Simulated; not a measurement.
# AlBH₂ (singlet): PBE, r2SCAN, B97M-V over a scan of the scale of all distances, cc-pVDZ, part 2 of 3

Gaussian basis; cc-pVDZ, all electrons in the functionals.

**13. r2SCAN, 1.322**

in.yaml

```yaml
crystal:
  periodic: [false, false, false]
  atoms:
    - {symbol: B, position_ang: [0.000000, 0.000000, 1.962886]}
    - {symbol: Al, position_ang: [0.000000, 0.000000, -0.998990]}
    - {symbol: H, position_ang: [0.000000, 1.328584, 2.844179]}
    - {symbol: H, position_ang: [0.000000, -1.328584, 2.844179]}
basis:
  gaussian: {orbitals: cc-pVDZ}
magnetization: {spin_polarized: true, initial_magnetization: 0}
hamiltonian: {xc: {name: r2SCAN}}
```

Run with:

```sh
$ dft run in.yaml --threads 1 --pin off --events-out ev --progress --plain --max-ram 2393MiB
```

Standard output, shortened:

```text
Functional definition: r2SCAN
  name "r2SCAN"
  cite "Furness, Kaplan, Ning, Perdew & Sun, J. Phys. Chem. Lett. 11, 8208 (2020) doi:10.1021/acs.jpclett.0c02405"
  cite "Furness, Kaplan, Ning, Perdew & Sun, J. Phys. Chem. Lett. 11, 9248 (2020) doi:10.1021/acs.jpclett.0c03077"
  parent r2scan
[...]
523 factors; their error is unknown
[...]
mean field -7298.77575204 eV, -268.2250615994 hartree, gradient 1.2e-5 eV, S^2 0.145319; 14 other end points of the search recorded, 0 dependent functions left out
reference -7298.77576468 eV, -268.2250620642 hartree; 10, 10 occupied and 32, 32 virtual orbitals, 523 factors
Total energy: -7298.77576468 eV, -268.2250620642 hartree
```

Wall time 14 s (1 thread of Arm Neoverse V2, shared host).

From the report: ⟨S²⟩ of the determinant 0.145 (pure singlet: 0.00).

From 1.000: +2.746 eV.

**14. r2SCAN, 1.503**

in.yaml

```yaml
crystal:
  periodic: [false, false, false]
  atoms:
    - {symbol: B, position_ang: [0.000000, 0.000000, 2.231632]}
    - {symbol: Al, position_ang: [0.000000, 0.000000, -1.135765]}
    - {symbol: H, position_ang: [0.000000, 1.510485, 3.233586]}
    - {symbol: H, position_ang: [0.000000, -1.510485, 3.233586]}
basis:
  gaussian: {orbitals: cc-pVDZ}
magnetization: {spin_polarized: true, initial_magnetization: 0}
hamiltonian: {xc: {name: r2SCAN}}
```

Same command.

Standard output, shortened:

```text
Functional definition: r2SCAN
  name "r2SCAN"
  cite "Furness, Kaplan, Ning, Perdew & Sun, J. Phys. Chem. Lett. 11, 8208 (2020) doi:10.1021/acs.jpclett.0c02405"
  cite "Furness, Kaplan, Ning, Perdew & Sun, J. Phys. Chem. Lett. 11, 9248 (2020) doi:10.1021/acs.jpclett.0c03077"
  parent r2scan
[...]
523 factors; their error is unknown
[...]
mean field -7296.69832636 eV, -268.1487176139 hartree, gradient 8.8e-6 eV, S^2 0.026284; 13 other end points of the search recorded, 0 dependent functions left out
reference -7296.69833991 eV, -268.1487181118 hartree; 10, 10 occupied and 32, 32 virtual orbitals, 523 factors
Total energy: -7296.69833991 eV, -268.1487181118 hartree
```

It took 16 s on 1 thread of Arm Neoverse V2, shared host.

From the report: ⟨S²⟩ of the determinant 0.026 (pure singlet: 0.00).

From 1.000: +4.824 eV.

**15. r2SCAN, 1.782**

in.yaml

```yaml
crystal:
  periodic: [false, false, false]
  atoms:
    - {symbol: B, position_ang: [0.000000, 0.000000, 2.645888]}
    - {symbol: Al, position_ang: [0.000000, 0.000000, -1.346596]}
    - {symbol: H, position_ang: [0.000000, 1.790874, 3.833833]}
    - {symbol: H, position_ang: [0.000000, -1.790874, 3.833833]}
basis:
  gaussian: {orbitals: cc-pVDZ}
magnetization: {spin_polarized: true, initial_magnetization: 0}
hamiltonian: {xc: {name: r2SCAN}}
output: {forces: true}
```

The command is unchanged.

Standard output:

```text
Functional definition: r2SCAN
  name "r2SCAN"
  cite "Furness, Kaplan, Ning, Perdew & Sun, J. Phys. Chem. Lett. 11, 8208 (2020) doi:10.1021/acs.jpclett.0c02405"
  cite "Furness, Kaplan, Ning, Perdew & Sun, J. Phys. Chem. Lett. 11, 9248 (2020) doi:10.1021/acs.jpclett.0c03077"
  parent r2scan
  parameter k0 = 0.174
  parameter k1 = 0.065
  parameter a1 = 4.9479
  exchange = r2scan_x(k0 = k0, k1 = k1, a1 = a1)
  correlation = r2scan_c
523 factors; their error is unknown
mean field evaluation 1: about -7291.1693 eV, gradient 1.1e1 eV
mean field evaluation 2: about -7220.8786 eV, gradient 4.8e1 eV
mean field evaluation 4: about -7290.2758 eV, gradient 1.8e1 eV
mean field evaluation 8: about -7294.0968 eV, gradient 1.1e-1 eV
mean field evaluation 16: about -7294.1587 eV, gradient 4.5e-1 eV
mean field evaluation 32: about -7294.0988 eV, gradient 1.6e-1 eV
mean field evaluation 64: about -7289.0317 eV, gradient 1.1e1 eV
mean field evaluation 96: about -7293.6746 eV, gradient 6.6e-6 eV
mean field evaluation 128: about -7285.6649 eV, gradient 1.2e1 eV
mean field -7294.25552415 eV, -268.0589462887 hartree, gradient 3.2e-6 eV, S^2 0.669595; 16 other end points of the search recorded, 0 dependent functions left out
the calculation of the forces begins
reference -7294.25553921 eV, -268.0589468420 hartree; 10, 10 occupied and 32, 32 virtual orbitals, 523 factors
Total energy: -7294.25553921 eV, -268.0589468420 hartree
Atom 0 at     0.000000     0.000000     2.645888 Å, force    -0.000000     0.000000     1.795151 eV/Å
Atom 1 at     0.000000     0.000000    -1.346596 Å, force    -0.000000    -0.000000     0.570248 eV/Å
Atom 2 at     0.000000     1.790874     3.833833 Å, force     0.000000    -1.786855    -1.182700 eV/Å
Atom 3 at     0.000000    -1.790874     3.833833 Å, force     0.000000     1.786855    -1.182700 eV/Å
Dipole moment:    -0.000000    -0.000000    -1.462258 e Å
```

Wall time 17 s (1 thread of Arm Neoverse V2, shared host).

From the report: ⟨S²⟩ of the determinant 0.670 (pure singlet: 0.00). The determinant is far from a pure spin state, so its energy mixes those of several spin states (harmless only where they are near-degenerate, as at dissociation).

From 1.000: +7.266 eV.

**16. r2SCAN, 2.018**

in.yaml

```yaml
crystal:
  periodic: [false, false, false]
  atoms:
    - {symbol: B, position_ang: [0.000000, 0.000000, 2.996297]}
    - {symbol: Al, position_ang: [0.000000, 0.000000, -1.524933]}
    - {symbol: H, position_ang: [0.000000, 2.028050, 4.341568]}
    - {symbol: H, position_ang: [0.000000, -2.028050, 4.341568]}
basis:
  gaussian: {orbitals: cc-pVDZ}
magnetization: {spin_polarized: true, initial_magnetization: 0}
hamiltonian: {xc: {name: r2SCAN}}
output: {forces: true}
```

Launched as before.

Standard output:

```text
Functional definition: r2SCAN
  name "r2SCAN"
  cite "Furness, Kaplan, Ning, Perdew & Sun, J. Phys. Chem. Lett. 11, 8208 (2020) doi:10.1021/acs.jpclett.0c02405"
  cite "Furness, Kaplan, Ning, Perdew & Sun, J. Phys. Chem. Lett. 11, 9248 (2020) doi:10.1021/acs.jpclett.0c03077"
  parent r2scan
  parameter k0 = 0.174
  parameter k1 = 0.065
  parameter a1 = 4.9479
  exchange = r2scan_x(k0 = k0, k1 = k1, a1 = a1)
  correlation = r2scan_c
523 factors; their error is unknown
mean field evaluation 1: about -7288.1778 eV, gradient 1.4e1 eV
mean field evaluation 2: about -7226.3084 eV, gradient 3.6e1 eV
mean field evaluation 4: about -7260.4665 eV, gradient 4.3e1 eV
mean field evaluation 8: about -7292.5933 eV, gradient 1.2e-1 eV
mean field evaluation 16: about -7292.6203 eV, gradient 4.8e-1 eV
mean field evaluation 32: about -7293.1062 eV, gradient 1.4e-5 eV
mean field evaluation 64: about -7290.9441 eV, gradient 6.9e0 eV
mean field evaluation 96: about -7291.7824 eV, gradient 3.8e0 eV
mean field evaluation 128: about -7292.1746 eV, gradient 7.0e-1 eV
mean field evaluation 160: about -7292.3036 eV, gradient 9.1e-1 eV
mean field evaluation 192: about -7288.0314 eV, gradient 1.1e1 eV
mean field evaluation 224: about -7292.0482 eV, gradient 8.6e-1 eV
mean field -7293.10619963 eV, -268.0167093913 hartree, gradient 7.2e-6 eV, S^2 1.198537; 22 other end points of the search recorded, 0 dependent functions left out
the calculation of the forces begins
reference -7293.10621577 eV, -268.0167099844 hartree; 10, 10 occupied and 32, 32 virtual orbitals, 523 factors
Total energy: -7293.10621577 eV, -268.0167099844 hartree
Atom 0 at     0.000000     0.000000     2.996297 Å, force    -0.000000    -0.000000     1.099075 eV/Å
Atom 1 at     0.000000     0.000000    -1.524933 Å, force     0.000000     0.000000     0.316153 eV/Å
Atom 2 at     0.000000     2.028050     4.341568 Å, force     0.000000    -0.950024    -0.707614 eV/Å
Atom 3 at     0.000000    -2.028050     4.341568 Å, force     0.000000     0.950024    -0.707614 eV/Å
Dipole moment:    -0.000000    -0.000000    -1.394947 e Å
```

It took 28 s on 1 thread of Arm Neoverse V2, shared host.

From the report: ⟨S²⟩ of the determinant 1.199 (pure singlet: 0.00). The determinant is far from a pure spin state, so its energy mixes those of several spin states (harmless only where they are near-degenerate, as at dissociation).

From 1.000: +8.416 eV.

**17. r2SCAN, 2.447**

in.yaml

```yaml
crystal:
  periodic: [false, false, false]
  atoms:
    - {symbol: B, position_ang: [0.000000, 0.000000, 3.633270]}
    - {symbol: Al, position_ang: [0.000000, 0.000000, -1.849114]}
    - {symbol: H, position_ang: [0.000000, 2.459186, 5.264528]}
    - {symbol: H, position_ang: [0.000000, -2.459186, 5.264528]}
basis:
  gaussian: {orbitals: cc-pVDZ}
magnetization: {spin_polarized: true, initial_magnetization: 0}
hamiltonian: {xc: {name: r2SCAN}}
```

Launched as before.

Standard output, shortened:

```text
Functional definition: r2SCAN
  name "r2SCAN"
  cite "Furness, Kaplan, Ning, Perdew & Sun, J. Phys. Chem. Lett. 11, 8208 (2020) doi:10.1021/acs.jpclett.0c02405"
  cite "Furness, Kaplan, Ning, Perdew & Sun, J. Phys. Chem. Lett. 11, 9248 (2020) doi:10.1021/acs.jpclett.0c03077"
  parent r2scan
[...]
523 factors; their error is unknown
[...]
mean field -7292.13740008 eV, -267.9811066646 hartree, gradient 6.4e-6 eV, S^2 1.649445; 17 other end points of the search recorded, 0 dependent functions left out
reference -7292.13741901 eV, -267.9811073603 hartree; 10, 10 occupied and 32, 32 virtual orbitals, 523 factors
Total energy: -7292.13741901 eV, -267.9811073603 hartree
```

It took 29 s on 1 thread of Arm Neoverse V2, shared host.

From the report: ⟨S²⟩ of the determinant 1.649 (pure singlet: 0.00). The determinant is far from a pure spin state, so its energy mixes those of several spin states (harmless only where they are near-degenerate, as at dissociation).

From 1.000: +9.384 eV.

**18. B97M-V, 0.872**

in.yaml

```yaml
crystal:
  periodic: [false, false, false]
  atoms:
    - {symbol: B, position_ang: [0.000000, 0.000000, 1.294733]}
    - {symbol: Al, position_ang: [0.000000, 0.000000, -0.658940]}
    - {symbol: H, position_ang: [0.000000, 0.876343, 1.876039]}
    - {symbol: H, position_ang: [0.000000, -0.876343, 1.876039]}
basis:
  gaussian: {orbitals: cc-pVDZ}
magnetization: {spin_polarized: true, initial_magnetization: 0}
hamiltonian: {xc: {name: B97M-V}}
```

The command is unchanged.

Standard output, shortened:

```text
Functional definition: B97M-V
  name "B97M-V"
  cite "Mardirossian & Head-Gordon, J. Chem. Phys. 142, 074111 (2015) doi:10.1063/1.4907719"
  cite "Becke, J. Chem. Phys. 107, 8554 (1997) doi:10.1063/1.475007"
  cite "Vydrov & Van Voorhis, J. Chem. Phys. 133, 244103 (2010) doi:10.1063/1.3521275"
  # Of w^i u^j: cxij and so on, Table III.
[...]
  gx(w, u) = cx00 + cx01*u + cx02*u^2 + (cx10 + cx11*u)*w
[...]
  gos(w, u) = cos00 + cos01*u + cos03*u^3 + cos10*w + cos32*w^3*u^2
[...]
      + integral(e_c_pw_mod_opposite_spin*gos(b97_w_opposite, b97_u_opposite)) + vv10(b, c)
523 factors; their error is unknown
[...]
mean field -7300.50947815 eV, -268.2887748588 hartree, gradient 8.3e-6 eV, S^2 0.691846; 16 other end points of the search recorded, 0 dependent functions left out
reference -7300.50952320 eV, -268.2887765147 hartree; 10, 10 occupied and 32, 32 virtual orbitals, 523 factors
Total energy: -7300.50952320 eV, -268.2887765147 hartree
```

Run time: 33 s. Hardware: 1 thread of Arm Neoverse V2, shared host.

From the report: ⟨S²⟩ of the determinant 0.692 (pure singlet: 0.00). The determinant is far from a pure spin state, so its energy mixes those of several spin states (harmless only where they are near-degenerate, as at dissociation).

**19. B97M-V, 1.000**

in.yaml

```yaml
crystal:
  periodic: [false, false, false]
  atoms:
    - {symbol: B, position_ang: [0.000000, 0.000000, 1.484785]}
    - {symbol: Al, position_ang: [0.000000, 0.000000, -0.755666]}
    - {symbol: H, position_ang: [0.000000, 1.004980, 2.151421]}
    - {symbol: H, position_ang: [0.000000, -1.004980, 2.151421]}
basis:
  gaussian: {orbitals: cc-pVDZ}
magnetization: {spin_polarized: true, initial_magnetization: 0}
hamiltonian: {xc: {name: B97M-V}}
```

Launched as before.

Standard output, shortened:

```text
Functional definition: B97M-V
  name "B97M-V"
  cite "Mardirossian & Head-Gordon, J. Chem. Phys. 142, 074111 (2015) doi:10.1063/1.4907719"
  cite "Becke, J. Chem. Phys. 107, 8554 (1997) doi:10.1063/1.475007"
  cite "Vydrov & Van Voorhis, J. Chem. Phys. 133, 244103 (2010) doi:10.1063/1.3521275"
  # Of w^i u^j: cxij and so on, Table III.
[...]
  gx(w, u) = cx00 + cx01*u + cx02*u^2 + (cx10 + cx11*u)*w
[...]
  gos(w, u) = cos00 + cos01*u + cos03*u^3 + cos10*w + cos32*w^3*u^2
[...]
      + integral(e_c_pw_mod_opposite_spin*gos(b97_w_opposite, b97_u_opposite)) + vv10(b, c)
523 factors; their error is unknown
[...]
mean field -7301.55013477 eV, -268.3270182844 hartree, gradient 8.5e-6 eV, S^2 0.235405; 14 other end points of the search recorded, 0 dependent functions left out
reference -7301.55017964 eV, -268.3270199333 hartree; 10, 10 occupied and 32, 32 virtual orbitals, 523 factors
Total energy: -7301.55017964 eV, -268.3270199333 hartree
```

It took 27 s on 1 thread of Arm Neoverse V2, shared host.

From the report: ⟨S²⟩ of the determinant 0.235 (pure singlet: 0.00).

**20. B97M-V, 1.099**

in.yaml

```yaml
crystal:
  periodic: [false, false, false]
  atoms:
    - {symbol: B, position_ang: [0.000000, 0.000000, 1.631779]}
    - {symbol: Al, position_ang: [0.000000, 0.000000, -0.830477]}
    - {symbol: H, position_ang: [0.000000, 1.104473, 2.364412]}
    - {symbol: H, position_ang: [0.000000, -1.104473, 2.364412]}
basis:
  gaussian: {orbitals: cc-pVDZ}
magnetization: {spin_polarized: true, initial_magnetization: 0}
hamiltonian: {xc: {name: B97M-V}}
```

Same command.

Standard output:

```text
Functional definition: B97M-V
  name "B97M-V"
  cite "Mardirossian & Head-Gordon, J. Chem. Phys. 142, 074111 (2015) doi:10.1063/1.4907719"
  cite "Becke, J. Chem. Phys. 107, 8554 (1997) doi:10.1063/1.475007"
  cite "Vydrov & Van Voorhis, J. Chem. Phys. 133, 244103 (2010) doi:10.1063/1.3521275"
  # Of w^i u^j: cxij and so on, Table III.
  parameter cx00 = 1.000
  parameter cx01 = 1.308
  parameter cx02 = 1.901
  parameter cx10 = 0.416
  parameter cx11 = 3.070
  parameter css00 = 1.000
  parameter css02 = -1.855
  parameter css10 = -5.668
  parameter css32 = -20.497
  parameter css42 = -20.364
  parameter cos00 = 1.000
  parameter cos01 = 1.573
  parameter cos03 = -6.298
  parameter cos10 = 2.535
  parameter cos32 = -6.427
  parameter b = 6.0
  parameter c = 0.01
  gx(w, u) = cx00 + cx01*u + cx02*u^2 + (cx10 + cx11*u)*w
  gss(w, u) = css00 + css02*u^2 + css10*w + (css32*w^3 + css42*w^4)*u^2
  gos(w, u) = cos00 + cos01*u + cos03*u^3 + cos10*w + cos32*w^3*u^2
  exchange = spin_sum(e_x_unif_s*gx(b97_w, b97_u_x))
  correlation = spin_sum(e_c_pw_mod_same_spin*gss(b97_w, b97_u_same))
      + integral(e_c_pw_mod_opposite_spin*gos(b97_w_opposite, b97_u_opposite)) + vv10(b, c)
523 factors; their error is unknown
mean field evaluation 1: about -7299.9102 eV, gradient 1.1e1 eV
mean field evaluation 2: about -7299.0531 eV, gradient 1.4e1 eV
mean field evaluation 4: about -7301.2394 eV, gradient 2.4e-1 eV
mean field evaluation 8: about -7301.2060 eV, gradient 4.1e-3 eV
mean field evaluation 16: about -7301.2060 eV, gradient 1.4e-5 eV
mean field evaluation 32: about -7300.8487 eV, gradient 2.2e0 eV
mean field -7301.20602115 eV, -268.3143723422 hartree, gradient 1.6e-6 eV, S^2 0.000000; 5 other end points of the search recorded, 0 dependent functions left out
reference -7301.20606647 eV, -268.3143740077 hartree; 10, 10 occupied and 32, 32 virtual orbitals, 523 factors
Total energy: -7301.20606647 eV, -268.3143740077 hartree
```

Run time: 13 s. Hardware: 1 thread of Arm Neoverse V2, shared host.

From the report: ⟨S²⟩ of the determinant 0.000 (pure singlet: 0.00).

From 1.000: +0.344 eV.

(Continued in part 3 of 3.)
